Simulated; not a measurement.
Te:
```
CELL_PARAMETERS angstrom
      4.27814     0.00000     0.00000
     -2.13907     3.70498     0.00000
      0.00000     0.00000     5.92745
ATOMIC_POSITIONS crystal
  Te 0.28625 0.00000 0.33333
  Te 0.00000 0.28625 0.66667
  Te 0.71375 0.71375 0.00000
```

Relaxed with LDA. Special points in fractions of this cell's reciprocal vectors: Γ (0.000, 0.000, 0.000); M (0.500, 0.000, 0.000); K (0.333, 0.333, 0.000); A (0.000, 0.000, 0.500); L (0.500, 0.000, 0.500); H (0.333, 0.333, 0.500).

Q: List the band energies nearest the Fermi level at these points for the unnamed program at the LDA level (PAW).

A: In eV from the Fermi level; about four levels below and three above (degenerate sets whole), none deeper than 8.9 eV; points with the same levels are listed once.

| k | below | above |
|---|---|---|
| Γ | -2.65 -2.65 -1.86 -1.86 -1.23 | 0.97 0.97 1.65 |
| M | -4.18 -4.02 -0.87 -0.75 | 0.48 0.50 2.32 |
| K | -3.57 -3.57 -3.42 -3.40 | 3.04 3.04 3.22 |
| A | -2.73 -2.73 -1.31 -0.88 -0.88 | 0.17 0.24 0.24 |
| L | -3.75 -2.89 -2.63 -0.38 | 0.27 2.02 2.65 |
| H | -0.91 -0.04 -0.03 -0.03 | 0.84 0.84 6.03 |

Space group P3_121 (trigonal Se type). Symmetry was held in the LDA relaxation. A crystal of weakly bound chains computed without a dispersion correction: the cell and the soft elastic constants depend strongly on that. The measured gap is 0.33 eV (compiled measured gap; kind and temperature not stated; temperature not stated; as given in Manish Kothakonda, Aaron D. Kaplan, Eric B. Isaacs et al., ACS Materials Au (2022), arXiv:2208.02841), which this level misses. The Fermi level of a semimetal is unsure by some 0.05 eV on such meshes. Spin–orbit coupling is left out wherever it is not named.

Potentials: the later of the program's two PAW sets.
